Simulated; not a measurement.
# AlC (doublet): correlated methods under varied settings at distance Al1–C2 = 2.200 Å, part 2 of 2

Gaussian basis; the settings change from run to run. Earlier steps stand in the parts before.

**8. MRCISD+Q(relaxed)(1,8)/cc-pVDZ**

in.yaml reads:

```yaml
crystal:
  periodic: [false, false, false]
  atoms:
    - {symbol: Al, position_ang: [0.000000, 0.000000, 0.000000]}
    - {symbol: C, position_ang: [0.000000, 0.000000, 2.200000]}
basis:
  gaussian: {orbitals: cc-pVDZ}
magnetization: {spin_polarized: false, initial_magnetization: 1}
correlation: {method: fic_mrcisd_q_relaxed, electrons: outside_noble_gas, active_space: {window: {electrons: 1, orbitals: 8}, states: [{multiplicity: 2, weights: [1, 1]}]}}
```

Command:

```
$ dft run in.yaml --threads 1 --pin off --events-out ev --progress --plain --max-ram 2393MiB
```

Standard output:

```text
Functional definition: HF
  name "HF"
  cite "Fock, Z. Phys. 61, 126 (1930) doi:10.1007/BF01340294"
  parent pbe
  exchange = exact_x
  correlation = 0
577 factors; integrals over basis functions are off by at most 1.1e-7 eV
mean field evaluation 1: about -7604.8827 eV, gradient 1.4e1 eV
mean field evaluation 2: about -7604.8842 eV, gradient 1.4e1 eV
mean field evaluation 4: about -7606.1079 eV, gradient 3.0e0 eV
mean field evaluation 8: about -7606.3276 eV, gradient 2.5e-1 eV
mean field evaluation 16: about -7606.3818 eV, gradient 4.6e-1 eV
mean field evaluation 32: about -7606.9375 eV, gradient 5.4e-2 eV
mean field evaluation 64: about -7606.3283 eV, gradient 6.2e-4 eV
mean field evaluation 96: about -7606.9302 eV, gradient 3.9e0 eV
mean field evaluation 128: about -7606.2923 eV, gradient 1.8e0 eV
mean field -7607.55680240 eV, -279.5725559011 hartree, gradient 4.5e-7 eV, S^2 0.750000; 16 other end points of the search recorded, 0 dependent functions left out
reference -7607.55680240 eV, -279.5725559011 hartree; 10, 9 occupied and 22, 23 virtual orbitals, 577 factors
state -7607.55577604 eV, -279.5725181831 hartree
state -7607.55577604 eV, -279.5725181831 hartree
contracted CI cycle   1: correlation 0.00000000 eV, 0.0000000000 hartree, residual 1.35e1 eV
contracted CI cycle   2: correlation -3.66895033 eV, -0.1348314377 hartree, residual 2.59e0 eV
contracted CI cycle   3: correlation -3.87556739 eV, -0.1424244748 hartree, residual 1.20e0 eV
contracted CI cycle   4: correlation -3.92076316 eV, -0.1440853885 hartree, residual 5.24e-1 eV
contracted CI cycle   5: correlation -3.92950011 eV, -0.1444064655 hartree, residual 2.31e-1 eV
contracted CI cycle   6: correlation -3.93212969 eV, -0.1445031006 hartree, residual 1.85e-1 eV
contracted CI cycle   7: correlation -3.93388824 eV, -0.1445677262 hartree, residual 1.32e-1 eV
contracted CI cycle   8: correlation -3.93460495 eV, -0.1445940649 hartree, residual 7.37e-2 eV
contracted CI cycle   9: correlation -3.93479608 eV, -0.1446010889 hartree, residual 3.86e-2 eV
contracted CI cycle  10: correlation -3.93485658 eV, -0.1446033121 hartree, residual 2.15e-2 eV
contracted CI cycle  11: correlation -3.93487549 eV, -0.1446040070 hartree, residual 1.24e-2 eV
contracted CI cycle  12: correlation -3.93488178 eV, -0.1446042384 hartree, residual 8.00e-3 eV
contracted CI cycle  13: correlation -3.93488415 eV, -0.1446043252 hartree, residual 3.94e-3 eV
contracted CI cycle  14: correlation -3.93488469 eV, -0.1446043451 hartree, residual 1.91e-3 eV
contracted CI cycle  15: correlation -3.93488480 eV, -0.1446043494 hartree, residual 8.32e-4 eV
contracted CI cycle   1: correlation 0.00000000 eV, 0.0000000000 hartree, residual 1.35e1 eV
contracted CI cycle   2: correlation -3.66895033 eV, -0.1348314377 hartree, residual 2.59e0 eV
contracted CI cycle   3: correlation -3.87556739 eV, -0.1424244748 hartree, residual 1.20e0 eV
contracted CI cycle   4: correlation -3.92076316 eV, -0.1440853885 hartree, residual 5.24e-1 eV
contracted CI cycle   5: correlation -3.92950011 eV, -0.1444064655 hartree, residual 2.31e-1 eV
contracted CI cycle   6: correlation -3.93212969 eV, -0.1445031006 hartree, residual 1.85e-1 eV
contracted CI cycle   7: correlation -3.93388824 eV, -0.1445677262 hartree, residual 1.32e-1 eV
contracted CI cycle   8: correlation -3.93460495 eV, -0.1445940649 hartree, residual 7.37e-2 eV
contracted CI cycle   9: correlation -3.93479608 eV, -0.1446010889 hartree, residual 3.86e-2 eV
contracted CI cycle  10: correlation -3.93485658 eV, -0.1446033121 hartree, residual 2.15e-2 eV
contracted CI cycle  11: correlation -3.93487549 eV, -0.1446040070 hartree, residual 1.24e-2 eV
contracted CI cycle  12: correlation -3.93488178 eV, -0.1446042384 hartree, residual 8.00e-3 eV
contracted CI cycle  13: correlation -3.93488415 eV, -0.1446043252 hartree, residual 3.94e-3 eV
contracted CI cycle  14: correlation -3.93488469 eV, -0.1446043451 hartree, residual 1.91e-3 eV
contracted CI cycle  15: correlation -3.93488480 eV, -0.1446043494 hartree, residual 8.32e-4 eV
state -7607.55577604 eV, -279.5725181831 hartree; corrected -7611.97619405 eV, -279.7349655485 hartree
state -7607.55577604 eV, -279.5725181831 hartree; corrected -7611.97619405 eV, -279.7349655485 hartree
WARN: 6 active orbitals are nearly empty or full. The corrections depend on them more than the energy does, and are more stable in an active space without them
Total energy: -7611.97619405 eV, -279.7349655485 hartree
```

Run time: 5.5 s. Hardware: 1 thread of Arm Neoverse V1, shared host.

From the report: 3 determinants; active occupations (of the averaged states) 0.50, 0.50, 0.00, 0.00, 0.00, 0.00, 0.00, 0.00. The report marks this result as in doubt.

**9. CASSCF(1,10)/def2-SVPD**

in.yaml reads:

```yaml
crystal:
  periodic: [false, false, false]
  atoms:
    - {symbol: Al, position_ang: [0.000000, 0.000000, 0.000000]}
    - {symbol: C, position_ang: [0.000000, 0.000000, 2.200000]}
basis:
  gaussian: {orbitals: def2-SVPD, point_charges: [{charge: 0.50, position_ang: [3.609, 0.054, 0.346]}]}
magnetization: {spin_polarized: false, initial_magnetization: 1}
correlation: {active_space: {window: {electrons: 1, orbitals: 10}}}
output: {forces: true}
```

Same command.

Standard output:

```text
Functional definition: HF
  name "HF"
  cite "Fock, Z. Phys. 61, 126 (1930) doi:10.1007/BF01340294"
  parent pbe
  exchange = exact_x
  correlation = 0
414 factors; integrals over basis functions are off by at most 4.0e-4 eV
mean field evaluation 1: about -7601.9176 eV, gradient 1.3e1 eV
mean field evaluation 2: about -7601.9301 eV, gradient 1.3e1 eV
mean field evaluation 4: about -7603.0820 eV, gradient 3.2e0 eV
mean field evaluation 8: about -7603.3081 eV, gradient 9.0e-1 eV
mean field evaluation 16: about -7604.3050 eV, gradient 6.3e-2 eV
mean field evaluation 32: about -7604.3706 eV, gradient 2.2e-6 eV
mean field evaluation 64: about -7604.0301 eV, gradient 3.1e0 eV
mean field evaluation 96: about -7597.8450 eV, gradient 1.0e1 eV
mean field evaluation 128: about -7604.3679 eV, gradient 1.7e-1 eV
mean field evaluation 160: about -7604.3698 eV, gradient 2.3e-1 eV
mean field evaluation 192: about -7603.2016 eV, gradient 2.9e-2 eV
mean field evaluation 224: about -7604.3500 eV, gradient 2.1e-1 eV
mean field -7604.37063017 eV, -279.4554662314 hartree, gradient 2.2e-6 eV, S^2 0.750000; 14 other end points of the search recorded, 0 dependent functions left out
reference -7604.37063017 eV, -279.4554662314 hartree; 10, 9 occupied and 34, 35 virtual orbitals, 414 factors
state -7604.37063017 eV, -279.4554662314 hartree
the calculation of the forces begins
Total energy: -7604.37063017 eV, -279.4554662314 hartree
Atom 0 at     0.000000     0.000000     0.000000 Å, force    -0.000837    -0.000013     0.910993 eV/Å
Atom 1 at     0.000000     0.000000     2.200000 Å, force     0.001157     0.000017    -0.911668 eV/Å
Dipole moment:    -0.343522    -0.005140    -0.365495 e Å
```

It took 4.8 s on 1 thread of Arm Neoverse V1, shared host.

From the report: 10 determinants; active occupations 1.00, 0.00, 0.00, 0.00, 0.00, 0.00, 0.00, 0.00, 0.00, 0.00. With so small a space the active step adds no correlation: the energy is the mean field's.

**10. BCCD(T) on ROHF/cc-pVDZ**

in.yaml reads:

```yaml
crystal:
  periodic: [false, false, false]
  atoms:
    - {symbol: Al, position_ang: [0.000000, 0.000000, 0.000000]}
    - {symbol: C, position_ang: [0.000000, 0.000000, 2.200000]}
basis:
  gaussian: {orbitals: cc-pVDZ}
magnetization: {spin_polarized: false, initial_magnetization: 1}
correlation: {method: bccd_t, electrons: outside_noble_gas}
accuracy: high
output: {forces: true}
```

Same command.

Standard output:

```text
Functional definition: HF
  name "HF"
  cite "Fock, Z. Phys. 61, 126 (1930) doi:10.1007/BF01340294"
  parent pbe
  exchange = exact_x
  correlation = 0
611 factors; integrals over basis functions are off by at most 3.4e-9 eV
mean field evaluation 1: about -7604.8829 eV, gradient 1.4e1 eV
mean field evaluation 2: about -7604.8843 eV, gradient 1.4e1 eV
mean field evaluation 4: about -7606.1079 eV, gradient 3.0e0 eV
mean field evaluation 8: about -7606.3276 eV, gradient 2.5e-1 eV
mean field evaluation 16: about -7606.4503 eV, gradient 9.6e-1 eV
mean field evaluation 32: about -7606.8385 eV, gradient 2.8e0 eV
mean field evaluation 64: about -7604.1026 eV, gradient 1.8e1 eV
mean field evaluation 96: about -7601.3471 eV, gradient 1.6e1 eV
mean field evaluation 128: about -7607.5504 eV, gradient 3.2e-1 eV
mean field evaluation 160: about -7607.5568 eV, gradient 4.1e-2 eV
mean field evaluation 192: about -7606.9375 eV, gradient 1.9e-2 eV
mean field evaluation 224: about -7602.3326 eV, gradient 1.6e-3 eV
mean field evaluation 256: about -7603.1373 eV, gradient 4.7e-1 eV
mean field evaluation 288: about -7606.3283 eV, gradient 1.4e-3 eV
mean field evaluation 320: about -7603.1374 eV, gradient 1.5e-5 eV
mean field evaluation 352: about -7606.9375 eV, gradient 1.2e-3 eV
mean field evaluation 384: about -7603.8499 eV, gradient 1.5e-1 eV
mean field evaluation 416: about -7603.1374 eV, gradient 9.5e-2 eV
mean field evaluation 448: about -7607.5568 eV, gradient 8.7e-4 eV
mean field evaluation 480: about -7606.9375 eV, gradient 1.8e-2 eV
mean field evaluation 512: about -7605.0303 eV, gradient 3.0e0 eV
mean field evaluation 544: about -7603.8489 eV, gradient 1.2e-1 eV
mean field evaluation 576: about -7606.9375 eV, gradient 3.9e-3 eV
mean field evaluation 608: about -7590.5938 eV, gradient 3.1e1 eV
mean field evaluation 640: about -7603.1374 eV, gradient 8.4e-4 eV
mean field -7607.55680242 eV, -279.5725559016 hartree, gradient 9.6e-9 eV, S^2 0.750000; 16 other end points of the search recorded, 0 dependent functions left out
mean field evaluation 672: about -7606.4934 eV, gradient 1.2e0 eV
mean field evaluation 704: about -7604.8870 eV, gradient 1.1e1 eV
mean field evaluation 736: about -7606.4157 eV, gradient 4.6e-7 eV
mean field evaluation 768: about -7608.2785 eV, gradient 2.9e0 eV
mean field evaluation 800: about -7608.2950 eV, gradient 5.3e0 eV
mean field evaluation 832: about -7608.5383 eV, gradient 9.6e-1 eV
mean field evaluation 864: about -7607.1549 eV, gradient 2.0e0 eV
determinant -7607.55680242 eV, -279.5725559016 hartree, with singles and doubles -7611.79453399 eV, -279.7282896644 hartree
determinant -7606.93750995 eV, -279.5497973232 hartree, with singles and doubles -7611.50736010 eV, -279.7177362187 hartree
determinant -7606.32833915 eV, -279.5274107093 hartree, with singles and doubles -7611.41747713 eV, -279.7144330805 hartree
determinant -7607.55680242 eV, -279.5725559016 hartree, with singles and doubles -7611.80074271 eV, -279.7285178308 hartree
determinant -7606.93750995 eV, -279.5497973232 hartree, with singles and doubles -7611.51586643 eV, -279.7180488206 hartree
determinant -7606.32833915 eV, -279.5274107093 hartree, with singles and doubles -7611.44385118 eV, -279.7154023088 hartree
mean field evaluation 896: about -7607.5568 eV, gradient 1.1e-8 eV
unrestricted determinant -7608.66039913 eV, -279.6131123327 hartree, S^2 1.8938
6 core orbitals not correlated: weight in the atoms' cores, before any rotation towards them, 1.000 or more for the frozen orbitals, at most 0.000 for the correlated occupied ones
reference -7607.55680242 eV, -279.5725559016 hartree; 4, 3 occupied and 22, 23 virtual orbitals, 611 factors
second order -3.11274475 eV of doubles, -0.05563577 eV of singles
cycle   1  -4.24089253 eV  change    3.0e-3 eV  update   5.7e-3
cycle   2  -4.23923606 eV  change    1.7e-3 eV  update   1.5e-3
cycle   3  -4.23817507 eV  change    1.1e-3 eV  update   8.9e-4
cycle   4  -4.23791264 eV  change    2.6e-4 eV  update   4.1e-4
cycle   5  -4.23800239 eV  change   -9.0e-5 eV  update   2.0e-4
cycle   6  -4.23801951 eV  change   -1.7e-5 eV  update   8.9e-5
cycle   7  -4.23803762 eV  change   -1.8e-5 eV  update   4.1e-5
cycle   8  -4.23804698 eV  change   -9.4e-6 eV  update   2.2e-5
cycle   9  -4.23805309 eV  change   -6.1e-6 eV  update   1.3e-5
cycle  10  -4.23805677 eV  change   -3.7e-6 eV  update   7.4e-6
cycle  11  -4.23805846 eV  change   -1.7e-6 eV  update   3.8e-6
cycle  12  -4.23805920 eV  change   -7.4e-7 eV  update   2.1e-6
cycle  13  -4.23806011 eV  change   -9.1e-7 eV  update   1.2e-6
cycle  14  -4.23806063 eV  change   -5.2e-7 eV  update   7.1e-7
cycle  15  -4.23806103 eV  change   -4.0e-7 eV  update   4.7e-7
cycle  16  -4.23806131 eV  change   -2.8e-7 eV  update   3.4e-7
cycle  17  -4.23806147 eV  change   -1.5e-7 eV  update   2.5e-7
cycle  18  -4.23806151 eV  change   -3.9e-8 eV  update   1.4e-7
cycle  19  -4.23806151 eV  change   -8.9e-9 eV  update   9.2e-8
cycle  20  -4.23806154 eV  change   -2.4e-8 eV  update   4.8e-8
cycle  21  -4.23806156 eV  change   -2.7e-8 eV  update   4.1e-8
cycle  22  -4.23806134 eV  change    2.2e-7 eV  update   8.9e-8
cycle  23  -4.23806130 eV  change    4.9e-8 eV  update   4.2e-8
cycle  24  -4.23806128 eV  change    1.3e-8 eV  update   2.3e-8
cycle  25  -4.23806128 eV  change    3.4e-9 eV  update   1.7e-8
cycle  26  -4.23806128 eV  change    3.9e-9 eV  update   1.6e-8
cycle  27  -4.23806128 eV  change   -3.6e-9 eV  update   1.6e-8
cycle  28  -4.23806128 eV  change   -3.5e-9 eV  update   1.5e-8
cycle  29  -4.23806128 eV  change    2.4e-9 eV  update   1.3e-8
cycle  30  -4.23806127 eV  change    6.0e-9 eV  update   9.6e-9
cycle  31  -4.23806127 eV  change    5.1e-9 eV  update   6.8e-9
cycle  32  -4.23806126 eV  change    4.4e-9 eV  update   4.4e-9
cycle  33  -4.23806126 eV  change    1.6e-9 eV  update   2.1e-9
cycle  34  -4.23806126 eV  change   1.4e-12 eV  update  9.2e-10
cycle  35  -4.23806126 eV  change  -7.2e-11 eV  update  4.6e-10
perturbative correction -0.13813174 eV, -0.0050762478 hartree
the calculation of the forces begins
Total energy: -7611.93299542 eV, -279.7333780282 hartree
Atom 0 at     0.000000     0.000000     0.000000 Å, force     0.000000     0.000000     0.316734 eV/Å
Atom 1 at     0.000000     0.000000     2.200000 Å, force    -0.000000    -0.000000    -0.316734 eV/Å
Dipole moment:     0.000000     0.000000    -0.265631 e Å
```

It took 7 s on 1 thread of Arm Neoverse V1, shared host.

From the report: correlation -4.3762 eV; largest double amplitude 0.11.

**11. All runs side by side**

Where basis and cores are those of an earlier FCI/cc-pVDZ run (-7612.0977 eV), and the state is the same kind, the miss against it is given. † marks a result that the program doubts.

```
                                                    level         correlated  functions  energy (eV)  from FCI (meV)    time
   NEVPT4(SD)(5,4)/cc-pVDZ (excited root 3 of an average)            valence         32   -7611.6195                   1.3 s
                                     NEVPT2(3,6)/6-31G* †  outside noble gas         34   -7610.3757                     3 s
                                             CISD/cc-pVTZ  outside noble gas         64   -7612.5602                   3.8 s
              NEVPT2(7,4)/cc-pVDZ (beside a point charge)  outside noble gas         32   -7610.1459                   1.2 s
                                   CCSD on ROHF/def2-SVPD            valence         44   -7608.7340                     7 s
                       HF/cc-pVDZ (beside a point charge)                            32   -7607.5803                  0.63 s
MRCISD+Q(relaxed)(1,8)/cc-pVDZ (mean of several states) †  outside noble gas         32   -7611.9762                   5.5 s
           CASSCF(1,10)/def2-SVPD (beside a point charge)                            44   -7604.3706                   4.8 s
                                  BCCD(T) on ROHF/cc-pVDZ  outside noble gas         32   -7611.9330           164.7     7 s
```

**12. What came out**

The summary covers parts 1 to 2.

| quantity | value |
| --- | --- |
| runs | 9 |
| quickest | HF/cc-pVDZ (beside a point charge), 0.63 s |
| slowest | CCSD on ROHF/def2-SVPD, 7 s |

**Reading.** Total energies in different bases, with other cores or another treatment of relativity can't be set against each other. CCSD on ROHF/def2-SVPD took 11 times as long as HF/cc-pVDZ (beside a point charge); the jobs differ in more than the method.
